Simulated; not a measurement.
# SiPHO (singlet): trial inputs and their diagnosis

3 inputs are run for SiPHO (singlet) as typed; the log has to tell whether the result can be used and what must change.

Computed with an electronic-structure code, Gaussian basis. Level: the settings change from run to run.

12 further runs of the same task are left out: 5 that didn't finish, 7 set aside as unsound or not needed.

## (1) What is computed

The geometry is a PBE0/def2-TZVP stationary point (not a proven minimum).

4 atoms, charge 0, spin multiplicity 1.

Atoms are counted from 1 here; the program's logs count them from 0.

Bond lengths: O1–Si2 1.509 Å, Si2–P3 2.055 Å, P3–H4 1.440 Å. Angles: O1–Si2–P3 179.0°, Si2–P3–H4 79.0°.

## (2) Attempt 1

in.yaml reads:

```yaml
crystal:
  periodic: [false, false, false]
  atoms:
    - {symbol: O, position_ang: [0.000000, 0.022826, 2.051961]}
    - {symbol: Si, position_ang: [0.000000, 0.003412, 0.542956]}
    - {symbol: P, position_ang: [0.000000, -0.059190, -1.510661]}
    - {symbol: H, position_ang: [0.000000, 1.361496, -1.278322]}
basis:
  gaussian: {orbitals: STO-3G}
correlation: {method: fic_mrcisd_q, electrons: outside_noble_gas, active_space: {window: {electrons: 40, orbitals: 30}}}
scf: {lower_state_search: light}
```

Started as:

```sh
$ dft run in.yaml --threads 1 --pin off --events-out ev --progress --plain --max-ram 2393MiB
```

The program printed:

```text
Functional definition: HF
  name "HF"
  cite "Fock, Z. Phys. 61, 126 (1930) doi:10.1007/BF01340294"
  parent pbe
  exchange = exact_x
  correlation = 0
276 factors; integrals over basis functions are off by at most 3.9e-5 eV
mean field evaluation 1: about -18955.7581 eV, gradient 3.5e1 eV
mean field evaluation 2: about -18955.7889 eV, gradient 3.5e1 eV
mean field evaluation 4: about -18960.7688 eV, gradient 3.4e0 eV
mean field evaluation 8: about -18960.8352 eV, gradient 1.6e-3 eV
mean field -18960.83344407 eV, -696.7977769549 hartree, gradient 1.5e-6 eV, S^2 0.000000; 0 other end points of the search recorded, 0 dependent functions left out; unrestricted orbitals would lower it
reference -18960.83344407 eV, -696.7977769549 hartree; 19, 19 occupied and 5, 5 virtual orbitals, 276 factors
Error: 40 electrons in 30 orbitals form no window around the highest filled level of the reference
```

Wall time 0.92 s (1 thread of Intel Xeon at 2.50GHz, shared host).

**Diagnosis.** The run stopped with an error. The active window can't be built from these electrons and orbitals. Cure: choose counts that fit the spin, the electrons and the basis.

## (3) Attempt 2

in.yaml reads:

```yaml
crystal:
  periodic: [false, false, false]
  atoms:
    - {symbol: O, position_ang: [0.000000, 0.022826, 2.051961]}
    - {symbol: Si, position_ang: [0.000000, 0.003412, 0.542956]}
    - {symbol: P, position_ang: [0.000000, -0.059190, -1.510661]}
    - {symbol: H, position_ang: [0.000000, 1.361496, -1.278322]}
basis:
  gaussian: {orbitals: STO-3G}
correlation: {active_space: {window: {electrons: 2, orbitals: 2}, places: [1, 2]}}
```

The command is unchanged.

The program printed:

```text
Error: invalid value for `correlation.active_space`: name one of window, places and ras
```

Run time: 0.04 s. Hardware: 1 thread of Intel Xeon at 2.50GHz, shared host.

Diagnosis: The run was refused. The active space is defined twice. Cure: keep one definition.

## (4) Attempt 3

in.yaml reads:

```yaml
crystal:
  periodic: [false, false, false]
  atoms:
    - {symbol: O, position_ang: [0.000000, 0.012080, 1.085898]}
    - {symbol: Si, position_ang: [0.000000, 0.001806, 0.287332]}
    - {symbol: P, position_ang: [0.000000, -0.031323, -0.799442]}
    - {symbol: H, position_ang: [0.000000, 0.720504, -0.676488]}
basis:
  gaussian: {orbitals: 6-31G}
magnetization: {spin_polarized: true, initial_magnetization: 0}
hamiltonian: {pseudopotentials: {relativity: scalar}}
correlation: {method: ccsd_t, electrons: valence, diis_vectors: 4}
```

The command is unchanged.

The program printed (excerpt; [...] marks lines left out):

```text
Functional definition: HF
  name "HF"
  cite "Fock, Z. Phys. 61, 126 (1930) doi:10.1007/BF01340294"
  parent pbe
[...]
406 factors; integrals over basis functions are off by at most 1.4e-4 eV
[...]
mean field -19060.61607252 eV, -700.4647209157 hartree, gradient 1.8e-6 eV, S^2 0.000000; 1 other end points of the search recorded, 0 dependent functions left out
determinant -19060.61607252 eV, -700.4647209157 hartree, with singles and doubles -19066.09953805 eV, -700.6662345568 hartree
determinant -19058.85637335 eV, -700.4000531639 hartree, with singles and doubles -19063.53246451 eV, -700.5718963443 hartree
11 core orbitals not correlated: weight in the atoms' cores, before any rotation towards them, 0.994 or more for the frozen orbitals, at most 0.002 for the correlated occupied ones
reference -19060.61607252 eV, -700.4647209157 hartree; 8, 8 occupied and 18, 18 virtual orbitals, 406 factors
second order -5.22326469 eV of doubles, -0.00000000 eV of singles
cycle   1  -5.48317479 eV  change    2.9e-4 eV  update   6.6e-4
[...]
cycle   6  -5.48306651 eV  change   -4.2e-6 eV  update   2.0e-5
perturbative correction -0.13373868 eV, -0.0049148060 hartree
Total energy: -19066.23287772 eV, -700.6711346995 hartree
Relativity: scalar
```

It took 7.5 s on 1 thread of Intel Xeon at 2.50GHz, shared host.

What is wrong: The run converged, which proves nothing about the input. The coordinates are scaled by the bohr-ångström factor. The shortest distance is 0.76 Å, against 1.44 Å in the geometry of step 1. Its energy belongs to another geometry. Fix: restore the coordinates in ångström.

## (5) How the runs ended

| attempt | level | ended | cause | time |
| --- | --- | --- | --- | --- |
| 1 | MRCISD+Q(40,30)/STO-3G | stopped by an error | the active window can't be built from these electrons and orbitals | 0.92 s |
| 2 | CASSCF(2,2)/STO-3G | refused | the active space is defined twice | 0.04 s |
| 3 | CCSD(T) on UHF/6-31G | converged | the coordinates are scaled by the bohr-ångström factor | 7.5 s |

1 stopped by an error, 1 refused, 1 converged. The input that converges on a wrong geometry or spin is the dangerous one: no error points at it, so geometry and ⟨S²⟩ have to be checked.
